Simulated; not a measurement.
# AlNH (quartet): PBE, r2SCAN, PBE0, B3LYP over vertical spin and charge gaps and displaced geometries, cc-pVDZ, part 2 of 3

Gaussian basis; cc-pVDZ, all electrons in the functionals. The steps go on from the part before.

### Step 16. PBE0, charge 0, quartet

in.yaml

```yaml
crystal:
  periodic: [false, false, false]
  atoms:
    - {symbol: Al, position_ang: [0.000000, -0.104664, 0.617425]}
    - {symbol: N, position_ang: [0.000000, 0.107524, -1.289743]}
    - {symbol: H, position_ang: [0.000000, 1.307572, 1.394905]}
basis:
  gaussian: {orbitals: cc-pVDZ}
magnetization: {spin_polarized: true, initial_magnetization: 3}
hamiltonian: {xc: {name: PBE0}}
output: {orbitals: {seedname: orbitals}}
```

Started as:

```sh
> dft run in.yaml --threads 1 --pin off --events-out ev --progress --plain --max-ram 2393MiB
```

The program printed (excerpt; [...] marks lines left out):

```text
Functional definition: PBE0
  name "PBE0"
  cite "Adamo & Barone, J. Chem. Phys. 110, 6158 (1999) doi:10.1063/1.478522"
  cite "Perdew, Burke & Ernzerhof, Phys. Rev. Lett. 77, 3865 (1996) doi:10.1103/PhysRevLett.77.3865"
  parent pbe
[...]
360 factors; integrals over basis functions are off by at most 1.0e-3 eV
[...]
mean field -8093.60166278 eV, -297.4343750669 hartree, gradient 1.1e-5 eV, S^2 3.757568; 3 other end points of the search recorded, 0 dependent functions left out
reference -8093.60168865 eV, -297.4343760178 hartree; 12, 9 occupied and 25, 28 virtual orbitals, 360 factors
Total energy: -8093.60168865 eV, -297.4343760178 hartree
```

Run time: 1.4 s. Hardware: 1 thread of Arm Neoverse V1, shared host.

From the report: ⟨S²⟩ of the determinant 3.758 (pure quartet: 3.75).

Orbitals, density, ELF and potential are computed afterwards from the orbital file.

Frontier orbitals at PBE0/cc-pVDZ (alpha spin), with the share of their density that lies nearest to each atom:

```csv
orbital,energy (eV),lies on
HOMO,-5.80,Al1 68 %; H3 17 %; N2 15 %
LUMO,-1.80,Al1 72 %; H3 16 %; N2 12 %
```

ELF in a plane through or near 3 of the atoms.

Values, 10 rows by 14 columns:
```
0.00 0.00 0.00 0.00 0.01 0.15 0.52 0.67 0.54 0.20 0.02 0.00 0.00 0.00
0.00 0.00 0.00 0.00 0.19 0.76 0.97 0.99 0.99 0.88 0.31 0.00 0.00 0.00
0.00 0.00 0.00 0.00 0.07 0.53 0.94 0.98 0.98 0.83 0.29 0.01 0.00 0.00
0.00 0.00 0.01 0.06 0.20 0.44 0.15 0.36 0.09 0.53 0.21 0.02 0.00 0.00
0.00 0.01 0.23 0.58 0.76 0.84 0.25 0.74 0.12 0.94 0.95 0.51 0.02 0.00
0.00 0.04 0.53 0.87 0.44 0.82 0.43 0.09 0.81 1.00 1.00 0.95 0.11 0.00
0.00 0.02 0.57 0.91 0.90 0.71 0.27 0.20 0.98 1.00 1.00 0.95 0.08 0.00
0.00 0.00 0.23 0.67 0.75 0.43 0.07 0.04 0.87 0.99 0.98 0.46 0.01 0.00
0.00 0.00 0.00 0.03 0.09 0.02 0.00 0.01 0.11 0.24 0.14 0.00 0.00 0.00
0.00 0.00 0.00 0.00 0.00 0.00 0.00 0.00 0.00 0.00 0.00 0.00 0.00 0.00
```
The map spans 8.3 Å across and 6.5 Å up, centred on the molecule. Atoms in the plane (x, y in Å): Al1 (0.1, 0.6), N2 (-1.5, -0.3), H3 (1.4, -0.4).

On the surface of density 0.002 e/bohr³ the electrostatic potential runs from -1.35 V near N2 to 2.70 V near Al1.

The spin density lies nearest to N2 68 %; Al1 27 %.

### Step 17. PBE0, charge 0, doublet

Edit in.yaml of step 16 so:

```diff
@@ -8,4 +8,4 @@
   gaussian: {orbitals: cc-pVDZ}
-magnetization: {spin_polarized: true, initial_magnetization: 3}
+magnetization: {spin_polarized: true, initial_magnetization: 1}
 hamiltonian: {xc: {name: PBE0}}
-output: {orbitals: {seedname: orbitals}}
+output: {forces: true, orbitals: {seedname: orbitals}}
```

The command is unchanged.

The program printed:

```text
Functional definition: PBE0
  name "PBE0"
  cite "Adamo & Barone, J. Chem. Phys. 110, 6158 (1999) doi:10.1063/1.478522"
  cite "Perdew, Burke & Ernzerhof, Phys. Rev. Lett. 77, 3865 (1996) doi:10.1103/PhysRevLett.77.3865"
  parent pbe
  parameter a = 0.25
  parameter kappa = 0.804
  parameter beta = 0.06672455060314922
  exchange = (1 - a)*pbe_x(kappa = kappa, mu = beta*pi^2/3) + a*exact_x
  correlation = pbe_c(beta = beta)
360 factors; integrals over basis functions are off by at most 1.0e-3 eV
mean field evaluation 1: about -8084.8155 eV, gradient 3.6e1 eV
mean field evaluation 2: about -7989.9071 eV, gradient 8.9e1 eV
mean field evaluation 4: about -8092.7108 eV, gradient 8.6e0 eV
mean field evaluation 8: about -8093.2624 eV, gradient 7.8e-1 eV
mean field evaluation 16: about -8093.3955 eV, gradient 5.3e-1 eV
mean field evaluation 32: about -8093.4498 eV, gradient 5.6e-1 eV
mean field evaluation 64: about -8093.4112 eV, gradient 7.8e-3 eV
mean field evaluation 96: about -8092.9709 eV, gradient 1.6e-4 eV
mean field -8093.82032748 eV, -297.4424108464 hartree, gradient 6.8e-6 eV, S^2 1.520824; 10 other end points of the search recorded, 0 dependent functions left out
the calculation of the forces begins
reference -8093.82035304 eV, -297.4424117859 hartree; 11, 10 occupied and 26, 27 virtual orbitals, 360 factors
Total energy: -8093.82035304 eV, -297.4424117859 hartree
Atom 0 at     0.000000    -0.104664     0.617425 Å, force    -0.000000     0.471862    -0.879517 eV/Å
Atom 1 at     0.000000     0.107524    -1.289743 Å, force    -0.000000    -0.292921     0.685440 eV/Å
Atom 2 at     0.000000     1.307572     1.394905 Å, force     0.000000    -0.178941     0.194077 eV/Å
Dipole moment:     0.000000    -0.126864     0.465003 e Å
```

Wall time 6.5 s (1 thread of Arm Neoverse V1, shared host).

From the report: ⟨S²⟩ of the determinant 1.521 (pure doublet: 0.75). The determinant is far from a pure spin state, so its energy mixes those of several spin states (harmless only where they are near-degenerate, as at dissociation).

From charge 0, quartet: -0.219 eV.

### Step 18. PBE0, charge 0, sextet

Edit in.yaml of step 17 so:

```diff
@@ -8,3 +8,3 @@
   gaussian: {orbitals: cc-pVDZ}
-magnetization: {spin_polarized: true, initial_magnetization: 1}
+magnetization: {spin_polarized: true, initial_magnetization: 5}
 hamiltonian: {xc: {name: PBE0}}
```

The command is unchanged.

The program printed:

```text
Functional definition: PBE0
  name "PBE0"
  cite "Adamo & Barone, J. Chem. Phys. 110, 6158 (1999) doi:10.1063/1.478522"
  cite "Perdew, Burke & Ernzerhof, Phys. Rev. Lett. 77, 3865 (1996) doi:10.1103/PhysRevLett.77.3865"
  parent pbe
  parameter a = 0.25
  parameter kappa = 0.804
  parameter beta = 0.06672455060314922
  exchange = (1 - a)*pbe_x(kappa = kappa, mu = beta*pi^2/3) + a*exact_x
  correlation = pbe_c(beta = beta)
360 factors; integrals over basis functions are off by at most 1.0e-3 eV
mean field evaluation 1: about -8089.0794 eV, gradient 6.1e0 eV
mean field evaluation 2: about -8088.7638 eV, gradient 9.4e0 eV
mean field evaluation 4: about -8089.5755 eV, gradient 2.9e-1 eV
mean field evaluation 8: about -8089.6267 eV, gradient 3.2e-2 eV
mean field evaluation 16: about -8089.6267 eV, gradient 5.7e-5 eV
mean field -8089.62671614 eV, -297.2882984722 hartree, gradient 5.7e-5 eV, S^2 8.759539; 0 other end points of the search recorded, 0 dependent functions left out
the calculation of the forces begins
reference -8089.62674421 eV, -297.2882995036 hartree; 13, 8 occupied and 24, 29 virtual orbitals, 360 factors
Total energy: -8089.62674421 eV, -297.2882995036 hartree
Atom 0 at     0.000000    -0.104664     0.617425 Å, force    -0.000000    -1.662480     3.493088 eV/Å
Atom 1 at     0.000000     0.107524    -1.289743 Å, force     0.000000     0.835035    -3.319726 eV/Å
Atom 2 at     0.000000     1.307572     1.394905 Å, force     0.000000     0.827445    -0.173362 eV/Å
Dipole moment:     0.000000     0.127650    -0.405287 e Å
```

It took 1.2 s on 1 thread of Arm Neoverse V1, shared host.

From the report: ⟨S²⟩ of the determinant 8.760 (pure sextet: 8.75).

From charge 0, quartet: +3.975 eV.

### Step 19. PBE0, charge 1, triplet

Edit in.yaml of step 18 so:

```diff
@@ -8,3 +8,4 @@
   gaussian: {orbitals: cc-pVDZ}
-magnetization: {spin_polarized: true, initial_magnetization: 5}
+total_charge: 1
+magnetization: {spin_polarized: true, initial_magnetization: 2}
 hamiltonian: {xc: {name: PBE0}}
```

Launched as before.

The program printed:

```text
Functional definition: PBE0
  name "PBE0"
  cite "Adamo & Barone, J. Chem. Phys. 110, 6158 (1999) doi:10.1063/1.478522"
  cite "Perdew, Burke & Ernzerhof, Phys. Rev. Lett. 77, 3865 (1996) doi:10.1103/PhysRevLett.77.3865"
  parent pbe
  parameter a = 0.25
  parameter kappa = 0.804
  parameter beta = 0.06672455060314922
  exchange = (1 - a)*pbe_x(kappa = kappa, mu = beta*pi^2/3) + a*exact_x
  correlation = pbe_c(beta = beta)
360 factors; integrals over basis functions are off by at most 1.0e-3 eV
mean field evaluation 1: about -8059.5745 eV, gradient 6.0e1 eV
mean field evaluation 2: about -7920.9615 eV, gradient 1.0e2 eV
mean field evaluation 4: about -8083.6638 eV, gradient 1.4e1 eV
mean field evaluation 8: about -8085.4239 eV, gradient 7.8e-1 eV
mean field evaluation 16: about -8085.4641 eV, gradient 1.7e-2 eV
mean field evaluation 32: about -8084.4067 eV, gradient 7.2e0 eV
mean field -8085.46407947 eV, -297.1353243960 hartree, gradient 1.3e-5 eV, S^2 2.093153; 2 other end points of the search recorded, 0 dependent functions left out
the calculation of the forces begins
reference -8085.46410437 eV, -297.1353253112 hartree; 11, 9 occupied and 26, 28 virtual orbitals, 360 factors
Total energy: -8085.46410437 eV, -297.1353253112 hartree
Atom 0 at     0.000000    -0.104664     0.617425 Å, force    -0.000000     1.193896    -0.391526 eV/Å
Atom 1 at     0.000000     0.107524    -1.289743 Å, force     0.000000    -0.564525    -0.028660 eV/Å
Atom 2 at     0.000000     1.307572     1.394905 Å, force     0.000000    -0.629371     0.420186 eV/Å
Dipole moment:     0.000000    -0.413339     0.773943 e Å
```

It took 1.6 s on 1 thread of Arm Neoverse V1, shared host.

From the report: ⟨S²⟩ of the determinant 2.093 (pure triplet: 2.00).

From charge 0, quartet: +8.138 eV.

### Step 20. PBE0, charge 1, quintet

Edit in.yaml of step 19 so:

```diff
@@ -9,4 +9,4 @@
 total_charge: 1
-magnetization: {spin_polarized: true, initial_magnetization: 2}
+magnetization: {spin_polarized: true, initial_magnetization: 4}
 hamiltonian: {xc: {name: PBE0}}
-output: {forces: true, orbitals: {seedname: orbitals}}
+output: {orbitals: {seedname: orbitals}}
```

Same command.

The program printed (excerpt; [...] marks lines left out):

```text
Functional definition: PBE0
  name "PBE0"
  cite "Adamo & Barone, J. Chem. Phys. 110, 6158 (1999) doi:10.1063/1.478522"
  cite "Perdew, Burke & Ernzerhof, Phys. Rev. Lett. 77, 3865 (1996) doi:10.1103/PhysRevLett.77.3865"
  parent pbe
[...]
360 factors; integrals over basis functions are off by at most 1.0e-3 eV
[...]
mean field -8083.68755271 eV, -297.0700382420 hartree, gradient 4.9e-5 eV, S^2 6.014239; 0 other end points of the search recorded, 0 dependent functions left out
reference -8083.68757818 eV, -297.0700391780 hartree; 12, 8 occupied and 25, 29 virtual orbitals, 360 factors
Total energy: -8083.68757818 eV, -297.0700391780 hartree
```

Wall time 1 s (1 thread of Arm Neoverse V1, shared host).

From the report: ⟨S²⟩ of the determinant 6.014 (pure quintet: 6.00).

From charge 0, quartet: +9.914 eV.

Orbitals, density, ELF and potential are computed afterwards from the orbital file.

Frontier orbitals at PBE0/cc-pVDZ (alpha spin), with the share of their density that lies nearest to each atom:

```csv
orbital,energy (eV),lies on
HOMO,-12.62,Al1 76 %; H3 16 %; N2 8 %
LUMO,-8.01,Al1 77 %; H3 14 %; N2 10 %
```

ELF in a plane through or near 3 of the atoms.

Values, 10 rows by 14 columns:
```
0.00 0.00 0.00 0.00 0.00 0.02 0.16 0.28 0.15 0.02 0.00 0.00 0.00 0.00
0.00 0.00 0.00 0.00 0.09 0.76 0.98 1.00 0.98 0.66 0.06 0.00 0.00 0.00
0.00 0.00 0.00 0.00 0.06 0.72 0.99 0.99 0.98 0.74 0.12 0.00 0.00 0.00
0.00 0.00 0.01 0.07 0.09 0.27 0.17 0.36 0.09 0.47 0.12 0.01 0.00 0.00
0.00 0.00 0.20 0.65 0.80 0.63 0.26 0.74 0.12 0.91 0.91 0.31 0.00 0.00
0.00 0.01 0.32 0.81 0.46 0.79 0.35 0.14 0.83 1.00 1.00 0.87 0.02 0.00
0.00 0.00 0.18 0.68 0.83 0.77 0.29 0.36 0.98 1.00 1.00 0.77 0.01 0.00
0.00 0.00 0.04 0.26 0.52 0.36 0.05 0.04 0.83 0.99 0.94 0.12 0.00 0.00
0.00 0.00 0.00 0.01 0.02 0.01 0.00 0.00 0.02 0.06 0.02 0.00 0.00 0.00
0.00 0.00 0.00 0.00 0.00 0.00 0.00 0.00 0.00 0.00 0.00 0.00 0.00 0.00
```
The map spans 8.3 Å across and 6.5 Å up, centred on the molecule. Atoms in the plane (x, y in Å): Al1 (0.1, 0.6), N2 (-1.5, -0.3), H3 (1.4, -0.4).

log10 of the density (e/Å³) in the same plane.

Ten even steps from '0' (-4.0) to '9' (1.5):
```
0000000111122222221110000000
0000000112223333322210000000
0000001123334444433221000000
0000001223444554443321100000
0000011234455555544332100000
0000122344555666554432110000
0001233445556777655432210000
0002334555567899755543211000
0012345677667999766554321000
0023456777766787666654321000
0023456898776666677664321100
0023456798766556677664321100
0012455777665555566654321000
0012345666554444555543221000
0001234555444333444433211000
0000122333332222223222100000
0000011222221111222211000000
0000000111100001111110000000
0000000000000000000000000000
0000000000000000000000000000
```
The map spans 8.3 Å across and 6.5 Å up, centred on the molecule. Atoms in the plane (x, y in Å): Al1 (0.1, 0.6), N2 (-1.5, -0.3), H3 (1.4, -0.4).

On the surface of density 0.002 e/bohr³ the electrostatic potential runs from 5.28 to 8.89 V.

The spin density lies nearest to N2 69 %; Al1 22 %; H3 10 %.

### Step 21. PBE0, displaced geometry v1

in.yaml

```yaml
crystal:
  periodic: [false, false, false]
  atoms:
    - {symbol: Al, position_ang: [-0.000853, -0.100316, 0.622435]}
    - {symbol: N, position_ang: [-0.001686, 0.095729, -1.295886]}
    - {symbol: H, position_ang: [0.046278, 1.355087, 1.346149]}
basis:
  gaussian: {orbitals: cc-pVDZ}
magnetization: {spin_polarized: true, initial_magnetization: 3}
hamiltonian: {xc: {name: PBE0}}
output: {orbitals: {seedname: orbitals}}
```

Launched as before.

The program printed (excerpt; [...] marks lines left out):

```text
Functional definition: PBE0
  name "PBE0"
  cite "Adamo & Barone, J. Chem. Phys. 110, 6158 (1999) doi:10.1063/1.478522"
  cite "Perdew, Burke & Ernzerhof, Phys. Rev. Lett. 77, 3865 (1996) doi:10.1103/PhysRevLett.77.3865"
  parent pbe
[...]
360 factors; integrals over basis functions are off by at most 1.0e-3 eV
[...]
mean field -8093.60682910 eV, -297.4345649258 hartree, gradient 2.9e-5 eV, S^2 3.758008; 3 other end points of the search recorded, 0 dependent functions left out
reference -8093.60685481 eV, -297.4345658707 hartree; 12, 9 occupied and 25, 28 virtual orbitals, 360 factors
Total energy: -8093.60685481 eV, -297.4345658707 hartree
```

Wall time 1.3 s (1 thread of Arm Neoverse V1, shared host).

From the report: ⟨S²⟩ of the determinant 3.758 (pure quartet: 3.75).

From charge 0, quartet: -0.005 eV.

### Step 22. PBE0, displaced geometry v2

in.yaml

```yaml
crystal:
  periodic: [false, false, false]
  atoms:
    - {symbol: Al, position_ang: [0.057108, -0.106880, 0.613476]}
    - {symbol: N, position_ang: [-0.107767, 0.113682, -1.282098]}
    - {symbol: H, position_ang: [-0.031146, 1.281306, 1.394369]}
basis:
  gaussian: {orbitals: cc-pVDZ}
magnetization: {spin_polarized: true, initial_magnetization: 3}
hamiltonian: {xc: {name: PBE0}}
output: {forces: true, orbitals: {seedname: orbitals}}
```

Launched as before.

The program printed:

```text
Functional definition: PBE0
  name "PBE0"
  cite "Adamo & Barone, J. Chem. Phys. 110, 6158 (1999) doi:10.1063/1.478522"
  cite "Perdew, Burke & Ernzerhof, Phys. Rev. Lett. 77, 3865 (1996) doi:10.1103/PhysRevLett.77.3865"
  parent pbe
  parameter a = 0.25
  parameter kappa = 0.804
  parameter beta = 0.06672455060314922
  exchange = (1 - a)*pbe_x(kappa = kappa, mu = beta*pi^2/3) + a*exact_x
  correlation = pbe_c(beta = beta)
360 factors; integrals over basis functions are off by at most 1.0e-3 eV
mean field evaluation 1: about -8092.2807 eV, gradient 1.5e1 eV
mean field evaluation 2: about -8091.0198 eV, gradient 2.0e1 eV
mean field evaluation 4: about -8093.5648 eV, gradient 4.4e-1 eV
mean field evaluation 8: about -8093.5953 eV, gradient 6.0e-2 eV
mean field evaluation 16: about -8093.5955 eV, gradient 1.1e-3 eV
mean field evaluation 32: about -8092.7540 eV, gradient 5.2e0 eV
mean field -8093.59552541 eV, -297.4341495226 hartree, gradient 5.6e-6 eV, S^2 3.757402; 3 other end points of the search recorded, 0 dependent functions left out
the calculation of the forces begins
reference -8093.59555129 eV, -297.4341504740 hartree; 12, 9 occupied and 25, 28 virtual orbitals, 360 factors
Total energy: -8093.59555129 eV, -297.4341504740 hartree
Atom 0 at     0.057108    -0.106880     0.613476 Å, force     0.070231    -0.404071     0.369039 eV/Å
Atom 1 at    -0.107767     0.113682    -1.282098 Å, force    -0.047930     0.076589    -0.533428 eV/Å
Atom 2 at    -0.031146     1.281306     1.394369 Å, force    -0.022301     0.327482     0.164390 eV/Å
Dipole moment:     0.035635    -0.148288     0.267458 e Å
```

It took 1.5 s on 1 thread of Arm Neoverse V1, shared host.

From the report: ⟨S²⟩ of the determinant 3.757 (pure quartet: 3.75).

From charge 0, quartet: +0.006 eV.

### Step 23. B3LYP, charge 0, quartet

in.yaml

```yaml
crystal:
  periodic: [false, false, false]
  atoms:
    - {symbol: Al, position_ang: [0.000000, -0.104664, 0.617425]}
    - {symbol: N, position_ang: [0.000000, 0.107524, -1.289743]}
    - {symbol: H, position_ang: [0.000000, 1.307572, 1.394905]}
basis:
  gaussian: {orbitals: cc-pVDZ}
magnetization: {spin_polarized: true, initial_magnetization: 3}
hamiltonian: {xc: {name: B3LYP}}
```

Launched as before.

The program printed (excerpt; [...] marks lines left out):

```text
Functional definition: B3LYP
  name "B3LYP"
  cite "Stephens, Devlin, Chabalowski & Frisch, J. Phys. Chem. 98, 11623 (1994) doi:10.1021/j100096a001"
  cite "Becke, Phys. Rev. A 38, 3098 (1988) doi:10.1103/PhysRevA.38.3098"
  cite "Lee, Yang & Parr, Phys. Rev. B 37, 785 (1988) doi:10.1103/PhysRevB.37.785"
  cite "Vosko, Wilk & Nusair, Can. J. Phys. 58, 1200 (1980) doi:10.1139/p80-159"
[...]
360 factors; integrals over basis functions are off by at most 1.0e-3 eV
[...]
mean field -8099.03798231 eV, -297.6341561249 hartree, gradient 4.9e-5 eV, S^2 3.757722; 3 other end points of the search recorded, 0 dependent functions left out
reference -8099.03817674 eV, -297.6341632699 hartree; 12, 9 occupied and 25, 28 virtual orbitals, 360 factors
Total energy: -8099.03817674 eV, -297.6341632699 hartree
```

Run time: 1.3 s. Hardware: 1 thread of Arm Neoverse V1, shared host.

From the report: ⟨S²⟩ of the determinant 3.758 (pure quartet: 3.75).

### Step 24. B3LYP, charge 0, doublet

Edit in.yaml of step 23 so:

```diff
@@ -8,3 +8,3 @@
   gaussian: {orbitals: cc-pVDZ}
-magnetization: {spin_polarized: true, initial_magnetization: 3}
+magnetization: {spin_polarized: true, initial_magnetization: 1}
 hamiltonian: {xc: {name: B3LYP}}
```

The command is unchanged.

The program printed (excerpt; [...] marks lines left out):

```text
Functional definition: B3LYP
  name "B3LYP"
  cite "Stephens, Devlin, Chabalowski & Frisch, J. Phys. Chem. 98, 11623 (1994) doi:10.1021/j100096a001"
  cite "Becke, Phys. Rev. A 38, 3098 (1988) doi:10.1103/PhysRevA.38.3098"
  cite "Lee, Yang & Parr, Phys. Rev. B 37, 785 (1988) doi:10.1103/PhysRevB.37.785"
  cite "Vosko, Wilk & Nusair, Can. J. Phys. 58, 1200 (1980) doi:10.1139/p80-159"
[...]
360 factors; integrals over basis functions are off by at most 1.0e-3 eV
[...]
mean field -8099.30599571 eV, -297.6440054355 hartree, gradient 2.7e-6 eV, S^2 1.450601; 10 other end points of the search recorded, 0 dependent functions left out
reference -8099.30619212 eV, -297.6440126537 hartree; 11, 10 occupied and 26, 27 virtual orbitals, 360 factors
Total energy: -8099.30619212 eV, -297.6440126537 hartree
```

It took 6.5 s on 1 thread of Arm Neoverse V1, shared host.

From the report: ⟨S²⟩ of the determinant 1.451 (pure doublet: 0.75). The determinant is far from a pure spin state, so its energy mixes those of several spin states (harmless only where they are near-degenerate, as at dissociation).

From charge 0, quartet: -0.268 eV.

### Step 25. B3LYP, charge 0, sextet

Edit in.yaml of step 24 so:

```diff
@@ -8,3 +8,3 @@
   gaussian: {orbitals: cc-pVDZ}
-magnetization: {spin_polarized: true, initial_magnetization: 1}
+magnetization: {spin_polarized: true, initial_magnetization: 5}
 hamiltonian: {xc: {name: B3LYP}}
```

Same command.

The program printed (excerpt; [...] marks lines left out):

```text
Functional definition: B3LYP
  name "B3LYP"
  cite "Stephens, Devlin, Chabalowski & Frisch, J. Phys. Chem. 98, 11623 (1994) doi:10.1021/j100096a001"
  cite "Becke, Phys. Rev. A 38, 3098 (1988) doi:10.1103/PhysRevA.38.3098"
  cite "Lee, Yang & Parr, Phys. Rev. B 37, 785 (1988) doi:10.1103/PhysRevB.37.785"
  cite "Vosko, Wilk & Nusair, Can. J. Phys. 58, 1200 (1980) doi:10.1139/p80-159"
[...]
360 factors; integrals over basis functions are off by at most 1.0e-3 eV
[...]
mean field -8094.84938807 eV, -297.4802281255 hartree, gradient 4.1e-5 eV, S^2 8.759732; 0 other end points of the search recorded, 0 dependent functions left out
reference -8094.84958933 eV, -297.4802355218 hartree; 13, 8 occupied and 24, 29 virtual orbitals, 360 factors
Total energy: -8094.84958933 eV, -297.4802355218 hartree
```

It took 1.1 s on 1 thread of Arm Neoverse V1, shared host.

From the report: ⟨S²⟩ of the determinant 8.760 (pure sextet: 8.75).

From charge 0, quartet: +4.189 eV.

### Step 26. B3LYP, charge 1, triplet

Edit in.yaml of step 25 so:

```diff
@@ -8,3 +8,4 @@
   gaussian: {orbitals: cc-pVDZ}
-magnetization: {spin_polarized: true, initial_magnetization: 5}
+total_charge: 1
+magnetization: {spin_polarized: true, initial_magnetization: 2}
 hamiltonian: {xc: {name: B3LYP}}
```

Same command.

The program printed (excerpt; [...] marks lines left out):

```text
Functional definition: B3LYP
  name "B3LYP"
  cite "Stephens, Devlin, Chabalowski & Frisch, J. Phys. Chem. 98, 11623 (1994) doi:10.1021/j100096a001"
  cite "Becke, Phys. Rev. A 38, 3098 (1988) doi:10.1103/PhysRevA.38.3098"
  cite "Lee, Yang & Parr, Phys. Rev. B 37, 785 (1988) doi:10.1103/PhysRevB.37.785"
  cite "Vosko, Wilk & Nusair, Can. J. Phys. 58, 1200 (1980) doi:10.1139/p80-159"
[...]
360 factors; integrals over basis functions are off by at most 1.0e-3 eV
[...]
mean field -8090.93605971 eV, -297.3364159608 hartree, gradient 2.6e-5 eV, S^2 2.081316; 2 other end points of the search recorded, 0 dependent functions left out
reference -8090.93624944 eV, -297.3364229332 hartree; 11, 9 occupied and 26, 28 virtual orbitals, 360 factors
Total energy: -8090.93624944 eV, -297.3364229332 hartree
```

Run time: 1.3 s. Hardware: 1 thread of Arm Neoverse V1, shared host.

From the report: ⟨S²⟩ of the determinant 2.081 (pure triplet: 2.00).

From charge 0, quartet: +8.102 eV.

(Continued in part 3 of 3.)
